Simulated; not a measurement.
**AlH₄ (doublet): from Hartree-Fock to the top rungs at distance Al1–H5 = 4.319 Å, 6-31G**

How much of the correlation energy of AlH₄ (doublet) does each wave-function method recover here?

Computed with an electronic-structure code, Gaussian basis. Level: 6-31G, core rule «outside noble gas», up to 5 orbitals frozen.

The runs, in order: UHF; CCSD(T) on ROHF; CCSD(T) on UHF; BCCD(T) on ROHF; CISD; CCSDT(Q) on ROHF; CCSDT(Q) on UHF; CCSDTQ on ROHF; CCSDTQ on UHF; CASSCF and MRCISD+Q, 3 electrons in 3 orbitals; CASSCF and NEVPT2, 3 electrons in 3 orbitals; CASSCF and MRCISD+Q, 7 electrons in 8 orbitals; CASSCF and NEVPT2, 7 electrons in 8 orbitals; Full CI.

32 further runs of the same task are left out: 8 for a known fault of the program, 2 for a mislabelled method, 17 that didn't finish, 5 set aside as unsound or not needed.

## Step 1: The system

The geometry derives from a PBE0/def2-TZVP stationary point (not a proven minimum). One bond is set to the value named and the two fragments are kept rigid.

5 atoms, charge 0, spin multiplicity 2.

Atoms are counted from 1 here; the program's logs count them from 0.

Bond lengths: Al1–H4 1.595 Å, H2–H3 0.766 Å.

As a file:

```
Al   -0.1041    0.0767   -0.1291
H     0.4045    0.0784    1.9895
H    -0.3613    0.0677    1.9601
H     0.6891    1.4599   -0.1851
H     2.0547   -3.6597   -0.3092
```

In the tables R marks a restricted open-shell determinant and U an unrestricted one; 'pair' is the active space of 3 electrons in 3 orbitals; 'valence' is the active space of 7 electrons in 8 orbitals; energies count from the table's Hartree-Fock row.

## Step 2: UHF

The input, in.yaml:

```yaml
crystal:
  periodic: [false, false, false]
  atoms:
    - {symbol: Al, position_ang: [-0.104110, 0.076722, -0.129078]}
    - {symbol: H, position_ang: [0.404479, 0.078377, 1.989462]}
    - {symbol: H, position_ang: [-0.361309, 0.067669, 1.960079]}
    - {symbol: H, position_ang: [0.689058, 1.459885, -0.185107]}
    - {symbol: H, position_ang: [2.054682, -3.659713, -0.309154]}
basis:
  gaussian: {orbitals: 6-31G}
magnetization: {spin_polarized: true, initial_magnetization: 1}
hamiltonian: {xc: hf}
output: {orbitals: {seedname: orbitals}}
```

On the command line:

```sh
dft run in.yaml --threads 1 --pin off --events-out ev --progress --plain --max-ram 2393MiB
```

Log:

```text
Functional definition: HF
  name "HF"
  cite "Fock, Z. Phys. 61, 126 (1930) doi:10.1007/BF01340294"
  parent pbe
  exchange = exact_x
  correlation = 0
267 factors; integrals over basis functions are off by at most 1.1e-3 eV
mean field evaluation 1: about -6635.4746 eV, gradient 9.9e0 eV
mean field evaluation 2: about -6635.4741 eV, gradient 9.9e0 eV
mean field evaluation 4: about -6639.8001 eV, gradient 4.3e0 eV
mean field evaluation 8: about -6640.2763 eV, gradient 1.8e-1 eV
mean field evaluation 16: about -6640.3187 eV, gradient 1.3e-1 eV
mean field evaluation 32: about -6640.3083 eV, gradient 1.6e-2 eV
mean field evaluation 64: about -6640.3086 eV, gradient 1.8e-1 eV
mean field evaluation 96: about -6640.3083 eV, gradient 3.5e-5 eV
mean field evaluation 128: about -6637.3171 eV, gradient 2.4e0 eV
mean field -6640.32171967 eV, -244.0273222262 hartree, gradient 1.9e-5 eV, S^2 1.048821; 5 other end points of the search recorded, 0 dependent functions left out
reference -6640.32171967 eV, -244.0273222262 hartree; 9, 8 occupied and 12, 13 virtual orbitals, 267 factors
Total energy: -6640.32171967 eV, -244.0273222262 hartree
```

Wall time 0.18 s (1 thread of Arm Neoverse V2, shared host).

From the report: ⟨S²⟩ of the determinant 1.049 (pure doublet: 0.75).

## Step 3: CCSD(T) on ROHF

Changes to in.yaml since step 2:

```diff
@@ -10,4 +10,4 @@
   gaussian: {orbitals: 6-31G}
-magnetization: {spin_polarized: true, initial_magnetization: 1}
-hamiltonian: {xc: hf}
-output: {orbitals: {seedname: orbitals}}
+magnetization: {spin_polarized: false, initial_magnetization: 1}
+correlation: {method: ccsd_t, electrons: outside_noble_gas}
+output: {forces: true}
```

Launched as before.

Log, shortened:

```text
Functional definition: HF
  name "HF"
  cite "Fock, Z. Phys. 61, 126 (1930) doi:10.1007/BF01340294"
  parent pbe
[...]
267 factors; integrals over basis functions are off by at most 1.1e-3 eV
[...]
mean field -6640.27049280 eV, -244.0254396734 hartree, gradient 9.5e-6 eV, S^2 0.750000; 1 other end points of the search recorded, 0 dependent functions left out
[...]
5 core orbitals not correlated: weight in the atoms' cores, before any rotation towards them, 1.000 or more for the frozen orbitals, at most 0.000 for the correlated occupied ones
reference -6640.27049280 eV, -244.0254396734 hartree; 4, 3 occupied and 12, 13 virtual orbitals, 267 factors
second order -1.29005776 eV of doubles, -0.00018515 eV of singles
cycle   1  -1.68547030 eV  change   -4.0e-1 eV  update   6.7e-2
[...]
cycle  17  -1.93009022 eV  change    3.0e-6 eV  update   3.2e-6
perturbative correction -0.01300488 eV, -0.0004779206 hartree
[...]
Total energy: -6642.21358790 eV, -244.0968471014 hartree
Atom 0 at    -0.104110     0.076722    -0.129078 Å, force    -1.038477    -1.317606    -1.769930 eV/Å
Atom 1 at     0.404479     0.078377     1.989462 Å, force    -0.541968     0.355573     0.751796 eV/Å
Atom 2 at    -0.361309     0.067669     1.960079 Å, force     0.807901    -0.100013     0.661488 eV/Å
Atom 3 at     0.689058     1.459885    -0.185107 Å, force     0.769849     1.063795     0.355963 eV/Å
Atom 4 at     2.054682    -3.659713    -0.309154 Å, force     0.002694    -0.001749     0.000682 eV/Å
Dipole moment:     0.099987     0.078702     0.347404 e Å
```

Run time: 0.45 s. Hardware: 1 thread of Arm Neoverse V2, shared host.

From the report: correlation -1.9431 eV; T1 0.012; largest double amplitude 0.11.

## Step 4: CCSD(T) on UHF

Changes to in.yaml since step 3:

```diff
@@ -10,3 +10,3 @@
   gaussian: {orbitals: 6-31G}
-magnetization: {spin_polarized: false, initial_magnetization: 1}
+magnetization: {spin_polarized: true, initial_magnetization: 1}
 correlation: {method: ccsd_t, electrons: outside_noble_gas}
```

Same command.

Log, shortened:

```text
Functional definition: HF
  name "HF"
  cite "Fock, Z. Phys. 61, 126 (1930) doi:10.1007/BF01340294"
  parent pbe
[...]
267 factors; integrals over basis functions are off by at most 1.1e-3 eV
[...]
mean field -6640.32171967 eV, -244.0273222262 hartree, gradient 6.2e-6 eV, S^2 1.048820; 17 other end points of the search recorded, 0 dependent functions left out
determinant -6640.32171967 eV, -244.0273222262 hartree, with singles and doubles -6642.18778785 eV, -244.0958989668 hartree
determinant -6640.30831708 eV, -244.0268296901 hartree, with singles and doubles -6642.18591409 eV, -244.0958301076 hartree
determinant -6639.68707106 eV, -244.0039993200 hartree, with singles and doubles -6641.17031061 eV, -244.0585073679 hartree
determinant -6638.85189272 eV, -243.9733070820 hartree, with singles and doubles -6640.80304659 eV, -244.0450106641 hartree
[...]
reference -6640.27054967 eV, -244.0254417635 hartree; 4, 3 occupied and 12, 13 virtual orbitals, 267 factors
second order -1.28977840 eV of doubles, -0.00000000 eV of singles
cycle   1  -1.93002381 eV  change    2.0e-6 eV  update   3.5e-6
[...]
cycle   4  -1.93002197 eV  change   -4.6e-7 eV  update   5.7e-7
perturbative correction -0.01300735 eV, -0.0004780113 hartree
[...]
Total energy: -6642.21357900 eV, -244.0968467740 hartree
Atom 0 at    -0.104110     0.076722    -0.129078 Å, force    -1.038495    -1.317576    -1.769925 eV/Å
Atom 1 at     0.404479     0.078377     1.989462 Å, force    -0.541966     0.355569     0.751795 eV/Å
Atom 2 at    -0.361309     0.067669     1.960079 Å, force     0.807899    -0.100012     0.661487 eV/Å
Atom 3 at     0.689058     1.459885    -0.185107 Å, force     0.769850     1.063797     0.355962 eV/Å
Atom 4 at     2.054682    -3.659713    -0.309154 Å, force     0.002711    -0.001778     0.000682 eV/Å
Dipole moment:     0.099992     0.078687     0.347402 e Å
```

Run time: 0.99 s. Hardware: 1 thread of Arm Neoverse V2, shared host.

From the report: ⟨S²⟩ of the determinant 0.751 (pure doublet: 0.75); correlation -1.9430 eV; T1 0.013; largest double amplitude 0.11.

## Step 5: BCCD(T) on ROHF

Changes to in.yaml since step 4:

```diff
@@ -10,4 +10,3 @@
   gaussian: {orbitals: 6-31G}
-magnetization: {spin_polarized: true, initial_magnetization: 1}
-correlation: {method: ccsd_t, electrons: outside_noble_gas}
-output: {forces: true}
+magnetization: {spin_polarized: false, initial_magnetization: 1}
+correlation: {method: bccd_t, electrons: outside_noble_gas}
```

Launched as before.

Log, shortened:

```text
Functional definition: HF
  name "HF"
  cite "Fock, Z. Phys. 61, 126 (1930) doi:10.1007/BF01340294"
  parent pbe
[...]
267 factors; integrals over basis functions are off by at most 1.1e-3 eV
[...]
mean field -6640.27049280 eV, -244.0254396734 hartree, gradient 9.5e-6 eV, S^2 0.750000; 1 other end points of the search recorded, 0 dependent functions left out
[...]
5 core orbitals not correlated: weight in the atoms' cores, before any rotation towards them, 1.000 or more for the frozen orbitals, at most 0.000 for the correlated occupied ones
reference -6640.27049280 eV, -244.0254396734 hartree; 4, 3 occupied and 12, 13 virtual orbitals, 267 factors
second order -1.29005776 eV of doubles, -0.00018515 eV of singles
cycle   1  -1.68969165 eV  change   -4.0e-1 eV  update   6.7e-2
[...]
cycle  16  -1.93041481 eV  change   -3.4e-6 eV  update   7.5e-6
perturbative correction -0.01279665 eV, -0.0004702682 hartree
Total energy: -6642.21370426 eV, -244.0968513772 hartree
```

Run time: 0.3 s. Hardware: 1 thread of Arm Neoverse V2, shared host.

From the report: correlation -1.9432 eV; largest double amplitude 0.11.

## Step 6: CISD

Changes to in.yaml since step 5:

```diff
@@ -11,2 +11,2 @@
 magnetization: {spin_polarized: false, initial_magnetization: 1}
-correlation: {method: bccd_t, electrons: outside_noble_gas}
+correlation: {active_space: {ras: {orbitals: [3, 1, 12], electrons: 7, max_holes: 2, max_particles: 2}, fixed_orbitals: true}}
```

Launched as before.

Log:

```text
Functional definition: HF
  name "HF"
  cite "Fock, Z. Phys. 61, 126 (1930) doi:10.1007/BF01340294"
  parent pbe
  exchange = exact_x
  correlation = 0
267 factors; integrals over basis functions are off by at most 1.1e-3 eV
mean field evaluation 1: about -6634.9777 eV, gradient 1.2e1 eV
mean field evaluation 2: about -6634.9771 eV, gradient 1.2e1 eV
mean field evaluation 4: about -6639.6436 eV, gradient 5.9e0 eV
mean field evaluation 8: about -6640.2681 eV, gradient 4.5e-1 eV
mean field -6640.27049280 eV, -244.0254396734 hartree, gradient 9.5e-6 eV, S^2 0.750000; 1 other end points of the search recorded, 0 dependent functions left out
reference -6640.27049280 eV, -244.0254396734 hartree; 9, 8 occupied and 12, 13 virtual orbitals, 267 factors
state -6642.11740011 eV, -244.0933122653 hartree
Total energy: -6642.11740011 eV, -244.0933122653 hartree
```

It took 0.21 s on 1 thread of Arm Neoverse V2, shared host.

From the report: 3,616 determinants.

## Step 7: CCSDT(Q) on ROHF

Changes to in.yaml since step 6:

```diff
@@ -11,2 +11,2 @@
 magnetization: {spin_polarized: false, initial_magnetization: 1}
-correlation: {active_space: {ras: {orbitals: [3, 1, 12], electrons: 7, max_holes: 2, max_particles: 2}, fixed_orbitals: true}}
+correlation: {method: ccsdt_q, electrons: outside_noble_gas}
```

The command is unchanged.

Log, shortened:

```text
Functional definition: HF
  name "HF"
  cite "Fock, Z. Phys. 61, 126 (1930) doi:10.1007/BF01340294"
  parent pbe
[...]
451 factors; integrals over basis functions are off by at most 8.9e-8 eV
[...]
mean field -6640.27054991 eV, -244.0254417720 hartree, gradient 9.8e-6 eV, S^2 0.750000; 1 other end points of the search recorded, 0 dependent functions left out
[...]
5 core orbitals not correlated: weight in the atoms' cores, before any rotation towards them, 1.000 or more for the frozen orbitals, at most 0.000 for the correlated occupied ones
reference -6640.27054991 eV, -244.0254417720 hartree; 4, 3 occupied and 12, 13 virtual orbitals, 451 factors
second order -1.29011532 eV of doubles, -0.00018515 eV of singles
cycle   1  -1.68550440 eV  change   -4.0e-1 eV  update   6.7e-2
[...]
cycle  25  -1.94817436 eV  change   -1.8e-8 eV  update   7.4e-7
perturbative correction -0.00111761 eV, -0.0000410715 hartree
Total energy: -6642.21984188 eV, -244.0970769308 hartree
```

It took 0.84 s on 1 thread of Arm Neoverse V2, shared host.

From the report: correlation -1.9493 eV; T1 0.012; largest double amplitude 0.11.

## Step 8: CCSDT(Q) on UHF

Changes to in.yaml since step 7:

```diff
@@ -10,3 +10,3 @@
   gaussian: {orbitals: 6-31G}
-magnetization: {spin_polarized: false, initial_magnetization: 1}
+magnetization: {spin_polarized: true, initial_magnetization: 1}
 correlation: {method: ccsdt_q, electrons: outside_noble_gas}
```

The command is unchanged.

Log, shortened:

```text
Functional definition: HF
  name "HF"
  cite "Fock, Z. Phys. 61, 126 (1930) doi:10.1007/BF01340294"
  parent pbe
[...]
451 factors; integrals over basis functions are off by at most 8.9e-8 eV
[...]
mean field -6640.32178325 eV, -244.0273245626 hartree, gradient 6.2e-6 eV, S^2 1.048838; 17 other end points of the search recorded, 0 dependent functions left out
determinant -6640.32178325 eV, -244.0273245626 hartree, with singles and doubles -6642.18787528 eV, -244.0959021800 hartree
determinant -6640.30838179 eV, -244.0268320679 hartree, with singles and doubles -6642.18600360 eV, -244.0958333968 hartree
determinant -6639.68715308 eV, -244.0040023341 hartree, with singles and doubles -6641.17039808 eV, -244.0585105826 hartree
determinant -6638.85195926 eV, -243.9733095272 hartree, with singles and doubles -6640.80312628 eV, -244.0450135929 hartree
[...]
determinant -6640.30838179 eV, -244.0268320679 hartree, with singles and doubles -6642.19895448 eV, -244.0963093330 hartree
determinant -6640.27060682 eV, -244.0254438637 hartree, with singles and doubles -6642.20024204 eV, -244.0963566499 hartree
determinant -6640.27060682 eV, -244.0254438637 hartree, with singles and doubles -6642.20065252 eV, -244.0963717347 hartree
5 core orbitals not correlated: weight in the atoms' cores, before any rotation towards them, 1.000 or more for the frozen orbitals, at most 0.000 for the correlated occupied ones
reference -6640.27060682 eV, -244.0254438637 hartree; 4, 3 occupied and 12, 13 virtual orbitals, 451 factors
second order -1.28983603 eV of doubles, -0.00000000 eV of singles
cycle   1  -1.68495109 eV  change   -4.0e-1 eV  update   6.7e-2
[...]
cycle  25  -1.94811547 eV  change    7.7e-9 eV  update   6.1e-7
perturbative correction -0.00111604 eV, -0.0000410137 hartree
Total energy: -6642.21983833 eV, -244.0970768003 hartree
```

Wall time 1.5 s (1 thread of Arm Neoverse V2, shared host).

From the report: ⟨S²⟩ of the determinant 0.751 (pure doublet: 0.75); correlation -1.9492 eV; T1 0.013; largest double amplitude 0.11.

## Step 9: CCSDTQ on ROHF

Changes to in.yaml since step 8:

```diff
@@ -10,3 +10,3 @@
   gaussian: {orbitals: 6-31G}
-magnetization: {spin_polarized: true, initial_magnetization: 1}
-correlation: {method: ccsdt_q, electrons: outside_noble_gas}
+magnetization: {spin_polarized: false, initial_magnetization: 1}
+correlation: {method: ccsdtq, electrons: outside_noble_gas}
```

The command is unchanged.

Log, shortened:

```text
Functional definition: HF
  name "HF"
  cite "Fock, Z. Phys. 61, 126 (1930) doi:10.1007/BF01340294"
  parent pbe
[...]
451 factors; integrals over basis functions are off by at most 8.9e-8 eV
[...]
mean field -6640.27054991 eV, -244.0254417720 hartree, gradient 9.8e-6 eV, S^2 0.750000; 1 other end points of the search recorded, 0 dependent functions left out
[...]
5 core orbitals not correlated: weight in the atoms' cores, before any rotation towards them, 1.000 or more for the frozen orbitals, at most 0.000 for the correlated occupied ones
reference -6640.27054991 eV, -244.0254417720 hartree; 4, 3 occupied and 12, 13 virtual orbitals, 451 factors
second order -1.29011532 eV of doubles, -0.00018515 eV of singles
cycle   1  -1.68550440 eV  change   -4.0e-1 eV  update   6.7e-2
[...]
cycle  25  -1.94977754 eV  change    2.9e-8 eV  update   6.1e-7
Total energy: -6642.22032744 eV, -244.0970947749 hartree
```

Wall time 10 s (1 thread of Arm Neoverse V2, shared host).

From the report: correlation -1.9498 eV; T1 0.012; largest double amplitude 0.11.

## Step 10: CCSDTQ on UHF

Changes to in.yaml since step 9:

```diff
@@ -10,3 +10,3 @@
   gaussian: {orbitals: 6-31G}
-magnetization: {spin_polarized: false, initial_magnetization: 1}
+magnetization: {spin_polarized: true, initial_magnetization: 1}
 correlation: {method: ccsdtq, electrons: outside_noble_gas}
```

Same command.

Log, shortened:

```text
Functional definition: HF
  name "HF"
  cite "Fock, Z. Phys. 61, 126 (1930) doi:10.1007/BF01340294"
  parent pbe
[...]
451 factors; integrals over basis functions are off by at most 8.9e-8 eV
[...]
mean field -6640.32178325 eV, -244.0273245626 hartree, gradient 6.2e-6 eV, S^2 1.048838; 17 other end points of the search recorded, 0 dependent functions left out
determinant -6640.32178325 eV, -244.0273245626 hartree, with singles and doubles -6642.18787528 eV, -244.0959021800 hartree
determinant -6640.30838179 eV, -244.0268320679 hartree, with singles and doubles -6642.18600360 eV, -244.0958333968 hartree
determinant -6639.68715308 eV, -244.0040023341 hartree, with singles and doubles -6641.17039808 eV, -244.0585105826 hartree
determinant -6638.85195926 eV, -243.9733095272 hartree, with singles and doubles -6640.80312628 eV, -244.0450135929 hartree
[...]
determinant -6640.32178325 eV, -244.0273245626 hartree, with singles and doubles -6642.19917648 eV, -244.0963174915 hartree
determinant -6640.30838179 eV, -244.0268320679 hartree, with singles and doubles -6642.19895448 eV, -244.0963093330 hartree
determinant -6640.27060682 eV, -244.0254438637 hartree, with singles and doubles -6642.20024204 eV, -244.0963566499 hartree
determinant -6640.27060682 eV, -244.0254438637 hartree, with singles and doubles -6642.20065252 eV, -244.0963717347 hartree
5 core orbitals not correlated: weight in the atoms' cores, before any rotation towards them, 1.000 or more for the frozen orbitals, at most 0.000 for the correlated occupied ones
reference -6640.27060682 eV, -244.0254438637 hartree; 4, 3 occupied and 12, 13 virtual orbitals, 451 factors
second order -1.28983603 eV of doubles, -0.00000000 eV of singles
cycle   1  -1.68495109 eV  change   -4.0e-1 eV  update   6.7e-2
[...]
cycle  24  -1.94972047 eV  change    4.9e-7 eV  update   8.0e-7
Total energy: -6642.22032729 eV, -244.0970947692 hartree
```

Wall time 11 s (1 thread of Arm Neoverse V2, shared host).

From the report: ⟨S²⟩ of the determinant 0.751 (pure doublet: 0.75); correlation -1.9497 eV; T1 0.013; largest double amplitude 0.11.

## Step 11: CASSCF and MRCISD+Q, 3 electrons in 3 orbitals

Changes to in.yaml since step 10:

```diff
@@ -10,3 +10,3 @@
   gaussian: {orbitals: 6-31G}
-magnetization: {spin_polarized: true, initial_magnetization: 1}
-correlation: {method: ccsdtq, electrons: outside_noble_gas}
+magnetization: {spin_polarized: false, initial_magnetization: 1}
+correlation: {method: fic_mrcisd_q, electrons: outside_noble_gas, active_space: {window: {electrons: 3, orbitals: 3}}}
```

Same command.

Log, shortened:

```text
Functional definition: HF
  name "HF"
  cite "Fock, Z. Phys. 61, 126 (1930) doi:10.1007/BF01340294"
  parent pbe
[...]
267 factors; integrals over basis functions are off by at most 1.1e-3 eV
[...]
mean field -6640.27049280 eV, -244.0254396734 hartree, gradient 9.5e-6 eV, S^2 0.750000; 1 other end points of the search recorded, 0 dependent functions left out
reference -6640.27049280 eV, -244.0254396734 hartree; 9, 8 occupied and 12, 13 virtual orbitals, 267 factors
state -6640.81438393 eV, -244.0454273036 hartree
contracted CI cycle   1: correlation 0.00000000 eV, 0.0000000000 hartree, residual 6.55e0 eV
contracted CI cycle   2: correlation -1.26247427 eV, -0.0463950737 hartree, residual 1.41e0 eV
contracted CI cycle   3: correlation -1.33420582 eV, -0.0490311597 hartree, residual 5.70e-1 eV
contracted CI cycle   4: correlation -1.34311486 eV, -0.0493585609 hartree, residual 2.55e-1 eV
[...]
contracted CI cycle   2: correlation -1.45739168 eV, -0.0535581565 hartree, residual 1.48e0 eV
contracted CI cycle   3: correlation -1.53009136 eV, -0.0562298205 hartree, residual 5.14e-1 eV
contracted CI cycle   4: correlation -1.53924038 eV, -0.0565660408 hartree, residual 2.04e-1 eV
contracted CI cycle   5: correlation -1.54075273 eV, -0.0566216183 hartree, residual 7.28e-2 eV
contracted CI cycle   6: correlation -1.54094355 eV, -0.0566286309 hartree, residual 2.75e-2 eV
contracted CI cycle   7: correlation -1.54096530 eV, -0.0566294303 hartree, residual 9.56e-3 eV
contracted CI cycle   8: correlation -1.54096765 eV, -0.0566295166 hartree, residual 3.16e-3 eV
contracted CI cycle   9: correlation -1.54096792 eV, -0.0566295266 hartree, residual 1.07e-3 eV
state -6640.61758031 eV, -244.0381949040 hartree; corrected -6642.23539381 eV, -244.0976484538 hartree
state -6640.81438393 eV, -244.0454273036 hartree; corrected -6642.24906593 eV, -244.0981508949 hartree
Total energy: -6642.24906593 eV, -244.0981508949 hartree
```

It took 0.3 s on 1 thread of Arm Neoverse V2, shared host.

From the report: 9 determinants; active occupations 1.97, 1.00, 0.03.

## Step 12: CASSCF and NEVPT2, 3 electrons in 3 orbitals

Changes to in.yaml since step 11:

```diff
@@ -11,2 +11,2 @@
 magnetization: {spin_polarized: false, initial_magnetization: 1}
-correlation: {method: fic_mrcisd_q, electrons: outside_noble_gas, active_space: {window: {electrons: 3, orbitals: 3}}}
+correlation: {method: sc_nevpt2, electrons: outside_noble_gas, active_space: {window: {electrons: 3, orbitals: 3}}}
```

Launched as before.

Log, shortened:

```text
Functional definition: HF
  name "HF"
  cite "Fock, Z. Phys. 61, 126 (1930) doi:10.1007/BF01340294"
  parent pbe
[...]
267 factors; integrals over basis functions are off by at most 1.1e-3 eV
[...]
mean field -6640.27049280 eV, -244.0254396734 hartree, gradient 9.5e-6 eV, S^2 0.750000; 1 other end points of the search recorded, 0 dependent functions left out
reference -6640.27049280 eV, -244.0254396734 hartree; 9, 8 occupied and 12, 13 virtual orbitals, 267 factors
state -6640.81438393 eV, -244.0454273036 hartree
state -6640.81438393 eV, -244.0454273036 hartree; corrected -6641.68460081 eV, -244.0774071844 hartree
state -6640.61758031 eV, -244.0381949040 hartree
state -6640.61758031 eV, -244.0381949040 hartree; corrected -6641.65250036 eV, -244.0762275144 hartree
state -6640.81438393 eV, -244.0454273036 hartree; corrected -6641.68460081 eV, -244.0774071844 hartree
Total energy: -6641.68460081 eV, -244.0774071844 hartree
```

Run time: 0.18 s. Hardware: 1 thread of Arm Neoverse V2, shared host.

From the report: 9 determinants; active occupations 1.97, 1.00, 0.03.

[end of part 1 of 2]
